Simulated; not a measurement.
# CCl (doublet): PBE, BLYP, r2SCAN, B97M-V, PBE0, B3LYP, wB97M-V, B2PLYP over vertical spin and charge gaps, def2-QZVPP

Aim: run CCl (doublet) with these functionals over vertical spin and charge gaps, and hold them against the top wave-function level at the same points.

The runs use an electronic-structure code, Gaussian basis; def2-QZVPP, all electrons in the functionals, frozen cores in the correlation of double hybrids and RPA.

The runs, in order: PBE, BLYP, r2SCAN, B97M-V, PBE0, B3LYP, wB97M-V, B2PLYP, at charge 0, doublet; charge 0, quartet; charge 1, singlet; charge 1, triplet.

2 further runs of the same task are left out: 2 set aside as unsound or not needed.

### Step 1. The system

The geometry is a PBE0/def2-TZVP stationary point (not a proven minimum).

2 atoms, charge 0, spin multiplicity 2.

Atoms are counted from 1 here; the program's logs count them from 0.

Bond lengths: C1–Cl2 1.645 Å.

No dispersion term is added; B97M-V, wB97M-V hold VV10 nonlocal correlation. B3LYP takes the VWN-RPA correlation.

The geometry shown and the zero of energy belong to the point charge 0, doublet. The yardstick, UCCSD(T), and other wave-function levels (R restricted, U unrestricted, valence and pair active spaces) come from earlier runs.

### Step 2. PBE, charge 0, doublet

in.yaml

```yaml
crystal:
  periodic: [false, false, false]
  atoms:
    - {symbol: C, position_ang: [0.000000, 0.000000, 0.000000]}
    - {symbol: Cl, position_ang: [0.000000, 0.000000, 1.644800]}
basis:
  gaussian: {orbitals: "def2-QZVPP.json"}
magnetization: {spin_polarized: true, initial_magnetization: 1}
hamiltonian: {xc: {name: PBE}}
output: {orbitals: {seedname: orbitals}}
```

Run with:

```bash
$ dft run in.yaml --threads 1 --pin off --events-out ev --progress --plain --max-ram 2393MiB
```

Standard output (excerpt; [...] marks lines left out):

```text
Functional definition: PBE
  name "PBE"
  cite "Perdew, Burke & Ernzerhof, Phys. Rev. Lett. 77, 3865 (1996) doi:10.1103/PhysRevLett.77.3865"
  parent pbe
[...]
497 factors; their error is unknown
[...]
mean field -13549.80269224 eV, -497.9460645536 hartree, gradient 2.6e-5 eV, S^2 0.753795; 1 other end points of the search recorded, 0 dependent functions left out
reference -13549.80272321 eV, -497.9460656919 hartree; 12, 11 occupied and 115, 116 virtual orbitals, 497 factors
Total energy: -13549.80272321 eV, -497.9460656919 hartree
```

Wall time 1.5 s (1 thread of AMD EPYC 9B14, shared host).

From the report: ⟨S²⟩ of the determinant 0.754 (pure doublet: 0.75).

### Step 3. PBE, charge 0, quartet

in.yaml: that of step 2 with these lines changed.

```diff
@@ -7,3 +7,3 @@
   gaussian: {orbitals: "def2-QZVPP.json"}
-magnetization: {spin_polarized: true, initial_magnetization: 1}
+magnetization: {spin_polarized: true, initial_magnetization: 3}
 hamiltonian: {xc: {name: PBE}}
```

The command is unchanged.

Standard output (excerpt; [...] marks lines left out):

```text
Functional definition: PBE
  name "PBE"
  cite "Perdew, Burke & Ernzerhof, Phys. Rev. Lett. 77, 3865 (1996) doi:10.1103/PhysRevLett.77.3865"
  parent pbe
[...]
497 factors; their error is unknown
[...]
mean field -13547.38693648 eV, -497.8572871671 hartree, gradient 4.5e-5 eV, S^2 3.754529; 0 other end points of the search recorded, 0 dependent functions left out
reference -13547.38696891 eV, -497.8572883589 hartree; 13, 10 occupied and 114, 117 virtual orbitals, 497 factors
Total energy: -13547.38696891 eV, -497.8572883589 hartree
```

It took 1.1 s on 1 thread of AMD EPYC 9B14, shared host.

From the report: ⟨S²⟩ of the determinant 3.755 (pure quartet: 3.75).

From charge 0, doublet: +55.7 kcal/mol.

### Step 4. PBE, charge 1, singlet

in.yaml: that of step 3 with these lines changed.

```diff
@@ -7,3 +7,4 @@
   gaussian: {orbitals: "def2-QZVPP.json"}
-magnetization: {spin_polarized: true, initial_magnetization: 3}
+total_charge: 1
+magnetization: {spin_polarized: true, initial_magnetization: 0}
 hamiltonian: {xc: {name: PBE}}
```

The command is unchanged.

Standard output (excerpt; [...] marks lines left out):

```text
Functional definition: PBE
  name "PBE"
  cite "Perdew, Burke & Ernzerhof, Phys. Rev. Lett. 77, 3865 (1996) doi:10.1103/PhysRevLett.77.3865"
  parent pbe
[...]
497 factors; their error is unknown
[...]
mean field -13540.75200779 eV, -497.6134580348 hartree, gradient 2.0e-5 eV, S^2 0.000000; 0 other end points of the search recorded, 0 dependent functions left out
reference -13540.75203582 eV, -497.6134590651 hartree; 11, 11 occupied and 116, 116 virtual orbitals, 497 factors
Total energy: -13540.75203582 eV, -497.6134590651 hartree
```

Wall time 1.2 s (1 thread of AMD EPYC 9B14, shared host).

From the report: ⟨S²⟩ of the determinant 0.000 (pure singlet: 0.00).

From charge 0, doublet: +208.7 kcal/mol.

### Step 5. PBE, charge 1, triplet

in.yaml: that of step 4 with these lines changed.

```diff
@@ -8,3 +8,3 @@
 total_charge: 1
-magnetization: {spin_polarized: true, initial_magnetization: 0}
+magnetization: {spin_polarized: true, initial_magnetization: 2}
 hamiltonian: {xc: {name: PBE}}
```

The command is unchanged.

Standard output (excerpt; [...] marks lines left out):

```text
Functional definition: PBE
  name "PBE"
  cite "Perdew, Burke & Ernzerhof, Phys. Rev. Lett. 77, 3865 (1996) doi:10.1103/PhysRevLett.77.3865"
  parent pbe
[...]
497 factors; their error is unknown
[...]
mean field -13537.82028221 eV, -497.5057191071 hartree, gradient 5.1e-5 eV, S^2 2.024571; 7 other end points of the search recorded, 0 dependent functions left out
reference -13537.82031543 eV, -497.5057203278 hartree; 12, 10 occupied and 115, 117 virtual orbitals, 497 factors
Total energy: -13537.82031543 eV, -497.5057203278 hartree
```

Run time: 4 s. Hardware: 1 thread of AMD EPYC 9B14, shared host.

From the report: ⟨S²⟩ of the determinant 2.025 (pure triplet: 2.00).

From charge 0, doublet: +276.3 kcal/mol.

### Step 6. BLYP, charge 0, doublet

in.yaml

```yaml
crystal:
  periodic: [false, false, false]
  atoms:
    - {symbol: C, position_ang: [0.000000, 0.000000, 0.000000]}
    - {symbol: Cl, position_ang: [0.000000, 0.000000, 1.644800]}
basis:
  gaussian: {orbitals: "def2-QZVPP.json"}
magnetization: {spin_polarized: true, initial_magnetization: 1}
hamiltonian: {xc: {name: BLYP}}
```

Launched as before.

Standard output (excerpt; [...] marks lines left out):

```text
Functional definition: BLYP
  name "BLYP"
  cite "Becke, Phys. Rev. A 38, 3098 (1988) doi:10.1103/PhysRevA.38.3098"
  cite "Lee, Yang & Parr, Phys. Rev. B 37, 785 (1988) doi:10.1103/PhysRevB.37.785"
[...]
497 factors; their error is unknown
[...]
mean field -13556.08711189 eV, -498.1770127163 hartree, gradient 2.2e-5 eV, S^2 0.753499; 1 other end points of the search recorded, 0 dependent functions left out
reference -13556.08735752 eV, -498.1770217428 hartree; 12, 11 occupied and 115, 116 virtual orbitals, 497 factors
Total energy: -13556.08735752 eV, -498.1770217428 hartree
```

It took 1.7 s on 1 thread of AMD EPYC 9B14, shared host.

From the report: ⟨S²⟩ of the determinant 0.753 (pure doublet: 0.75).

### Step 7. BLYP, charge 0, quartet

in.yaml: that of step 6 with these lines changed.

```diff
@@ -7,3 +7,3 @@
   gaussian: {orbitals: "def2-QZVPP.json"}
-magnetization: {spin_polarized: true, initial_magnetization: 1}
+magnetization: {spin_polarized: true, initial_magnetization: 3}
 hamiltonian: {xc: {name: BLYP}}
```

The command is unchanged.

Standard output (excerpt; [...] marks lines left out):

```text
Functional definition: BLYP
  name "BLYP"
  cite "Becke, Phys. Rev. A 38, 3098 (1988) doi:10.1103/PhysRevA.38.3098"
  cite "Lee, Yang & Parr, Phys. Rev. B 37, 785 (1988) doi:10.1103/PhysRevB.37.785"
[...]
497 factors; their error is unknown
[...]
mean field -13553.40102499 eV, -498.0783008430 hartree, gradient 6.1e-6 eV, S^2 3.754416; 2 other end points of the search recorded, 0 dependent functions left out
reference -13553.40127024 eV, -498.0783098562 hartree; 13, 10 occupied and 114, 117 virtual orbitals, 497 factors
Total energy: -13553.40127024 eV, -498.0783098562 hartree
```

It took 2.1 s on 1 thread of AMD EPYC 9B14, shared host.

From the report: ⟨S²⟩ of the determinant 3.754 (pure quartet: 3.75).

From charge 0, doublet: +61.9 kcal/mol.

### Step 8. BLYP, charge 1, singlet

in.yaml: that of step 7 with these lines changed.

```diff
@@ -7,3 +7,4 @@
   gaussian: {orbitals: "def2-QZVPP.json"}
-magnetization: {spin_polarized: true, initial_magnetization: 3}
+total_charge: 1
+magnetization: {spin_polarized: true, initial_magnetization: 0}
 hamiltonian: {xc: {name: BLYP}}
```

The command is unchanged.

Standard output (excerpt; [...] marks lines left out):

```text
Functional definition: BLYP
  name "BLYP"
  cite "Becke, Phys. Rev. A 38, 3098 (1988) doi:10.1103/PhysRevA.38.3098"
  cite "Lee, Yang & Parr, Phys. Rev. B 37, 785 (1988) doi:10.1103/PhysRevB.37.785"
[...]
497 factors; their error is unknown
[...]
mean field -13547.14793051 eV, -497.8485038596 hartree, gradient 1.6e-5 eV, S^2 0.000000; 0 other end points of the search recorded, 0 dependent functions left out
reference -13547.14816343 eV, -497.8485124194 hartree; 11, 11 occupied and 116, 116 virtual orbitals, 497 factors
Total energy: -13547.14816343 eV, -497.8485124194 hartree
```

Wall time 1.1 s (1 thread of AMD EPYC 9B14, shared host).

From the report: ⟨S²⟩ of the determinant 0.000 (pure singlet: 0.00).

From charge 0, doublet: +206.1 kcal/mol.

### Step 9. BLYP, charge 1, triplet

in.yaml: that of step 8 with these lines changed.

```diff
@@ -8,3 +8,3 @@
 total_charge: 1
-magnetization: {spin_polarized: true, initial_magnetization: 0}
+magnetization: {spin_polarized: true, initial_magnetization: 2}
 hamiltonian: {xc: {name: BLYP}}
```

Same command.

Standard output (excerpt; [...] marks lines left out):

```text
Functional definition: BLYP
  name "BLYP"
  cite "Becke, Phys. Rev. A 38, 3098 (1988) doi:10.1103/PhysRevA.38.3098"
  cite "Lee, Yang & Parr, Phys. Rev. B 37, 785 (1988) doi:10.1103/PhysRevB.37.785"
[...]
497 factors; their error is unknown
[...]
mean field -13544.10815858 eV, -497.7367943016 hartree, gradient 6.3e-5 eV, S^2 2.014648; 8 other end points of the search recorded, 0 dependent functions left out
reference -13544.10840052 eV, -497.7368031928 hartree; 12, 10 occupied and 115, 117 virtual orbitals, 497 factors
Total energy: -13544.10840052 eV, -497.7368031928 hartree
```

Wall time 4.4 s (1 thread of AMD EPYC 9B14, shared host).

From the report: ⟨S²⟩ of the determinant 2.015 (pure triplet: 2.00).

From charge 0, doublet: +276.2 kcal/mol.

### Step 10. r2SCAN, charge 0, doublet

in.yaml

```yaml
crystal:
  periodic: [false, false, false]
  atoms:
    - {symbol: C, position_ang: [0.000000, 0.000000, 0.000000]}
    - {symbol: Cl, position_ang: [0.000000, 0.000000, 1.644800]}
basis:
  gaussian: {orbitals: "def2-QZVPP.json"}
magnetization: {spin_polarized: true, initial_magnetization: 1}
hamiltonian: {xc: {name: r2SCAN}}
```

The command is unchanged.

Standard output (excerpt; [...] marks lines left out):

```text
Functional definition: r2SCAN
  name "r2SCAN"
  cite "Furness, Kaplan, Ning, Perdew & Sun, J. Phys. Chem. Lett. 11, 8208 (2020) doi:10.1021/acs.jpclett.0c02405"
  cite "Furness, Kaplan, Ning, Perdew & Sun, J. Phys. Chem. Lett. 11, 9248 (2020) doi:10.1021/acs.jpclett.0c03077"
  parent r2scan
[...]
497 factors; their error is unknown
[...]
mean field -13554.73105543 eV, -498.1271785603 hartree, gradient 6.0e-5 eV, S^2 0.756698; 2 other end points of the search recorded, 0 dependent functions left out
reference -13554.73106632 eV, -498.1271789606 hartree; 12, 11 occupied and 115, 116 virtual orbitals, 497 factors
Total energy: -13554.73106632 eV, -498.1271789606 hartree
```

It took 3.5 s on 1 thread of AMD EPYC 9B14, shared host.

From the report: ⟨S²⟩ of the determinant 0.757 (pure doublet: 0.75).

### Step 11. r2SCAN, charge 0, quartet

in.yaml: that of step 10 with these lines changed.

```diff
@@ -7,3 +7,3 @@
   gaussian: {orbitals: "def2-QZVPP.json"}
-magnetization: {spin_polarized: true, initial_magnetization: 1}
+magnetization: {spin_polarized: true, initial_magnetization: 3}
 hamiltonian: {xc: {name: r2SCAN}}
```

The command is unchanged.

Standard output (excerpt; [...] marks lines left out):

```text
Functional definition: r2SCAN
  name "r2SCAN"
  cite "Furness, Kaplan, Ning, Perdew & Sun, J. Phys. Chem. Lett. 11, 8208 (2020) doi:10.1021/acs.jpclett.0c02405"
  cite "Furness, Kaplan, Ning, Perdew & Sun, J. Phys. Chem. Lett. 11, 9248 (2020) doi:10.1021/acs.jpclett.0c03077"
  parent r2scan
[...]
497 factors; their error is unknown
[...]
mean field -13552.70174188 eV, -498.0526026631 hartree, gradient 2.2e-5 eV, S^2 3.758986; 0 other end points of the search recorded, 0 dependent functions left out
reference -13552.70175367 eV, -498.0526030960 hartree; 13, 10 occupied and 114, 117 virtual orbitals, 497 factors
Total energy: -13552.70175367 eV, -498.0526030960 hartree
```

Run time: 2.6 s. Hardware: 1 thread of AMD EPYC 9B14, shared host.

From the report: ⟨S²⟩ of the determinant 3.759 (pure quartet: 3.75).

From charge 0, doublet: +46.8 kcal/mol.

### Step 12. r2SCAN, charge 1, singlet

in.yaml: that of step 11 with these lines changed.

```diff
@@ -7,3 +7,4 @@
   gaussian: {orbitals: "def2-QZVPP.json"}
-magnetization: {spin_polarized: true, initial_magnetization: 3}
+total_charge: 1
+magnetization: {spin_polarized: true, initial_magnetization: 0}
 hamiltonian: {xc: {name: r2SCAN}}
```

Same command.

Standard output (excerpt; [...] marks lines left out):

```text
Functional definition: r2SCAN
  name "r2SCAN"
  cite "Furness, Kaplan, Ning, Perdew & Sun, J. Phys. Chem. Lett. 11, 8208 (2020) doi:10.1021/acs.jpclett.0c02405"
  cite "Furness, Kaplan, Ning, Perdew & Sun, J. Phys. Chem. Lett. 11, 9248 (2020) doi:10.1021/acs.jpclett.0c03077"
  parent r2scan
[...]
497 factors; their error is unknown
[...]
mean field -13545.45538043 eV, -497.7863037915 hartree, gradient 1.9e-5 eV, S^2 0.000000; 1 other end points of the search recorded, 0 dependent functions left out
reference -13545.45538997 eV, -497.7863041422 hartree; 11, 11 occupied and 116, 116 virtual orbitals, 497 factors
Total energy: -13545.45538997 eV, -497.7863041422 hartree
```

It took 2.5 s on 1 thread of AMD EPYC 9B14, shared host.

From the report: ⟨S²⟩ of the determinant 0.000 (pure singlet: 0.00).

From charge 0, doublet: +213.9 kcal/mol.

### Step 13. r2SCAN, charge 1, triplet

in.yaml: that of step 12 with these lines changed.

```diff
@@ -8,3 +8,3 @@
 total_charge: 1
-magnetization: {spin_polarized: true, initial_magnetization: 0}
+magnetization: {spin_polarized: true, initial_magnetization: 2}
 hamiltonian: {xc: {name: r2SCAN}}
```

The command is unchanged.

Standard output (excerpt; [...] marks lines left out):

```text
Functional definition: r2SCAN
  name "r2SCAN"
  cite "Furness, Kaplan, Ning, Perdew & Sun, J. Phys. Chem. Lett. 11, 8208 (2020) doi:10.1021/acs.jpclett.0c02405"
  cite "Furness, Kaplan, Ning, Perdew & Sun, J. Phys. Chem. Lett. 11, 9248 (2020) doi:10.1021/acs.jpclett.0c03077"
  parent r2scan
[...]
497 factors; their error is unknown
[...]
mean field -13542.86917388 eV, -497.6912624537 hartree, gradient 1.4e-5 eV, S^2 2.037143; 1 other end points of the search recorded, 0 dependent functions left out
reference -13542.86918482 eV, -497.6912628555 hartree; 12, 10 occupied and 115, 117 virtual orbitals, 497 factors
Total energy: -13542.86918482 eV, -497.6912628555 hartree
```

It took 3.4 s on 1 thread of AMD EPYC 9B14, shared host.

From the report: ⟨S²⟩ of the determinant 2.037 (pure triplet: 2.00).

From charge 0, doublet: +273.5 kcal/mol.

[end of part 1 of 3]
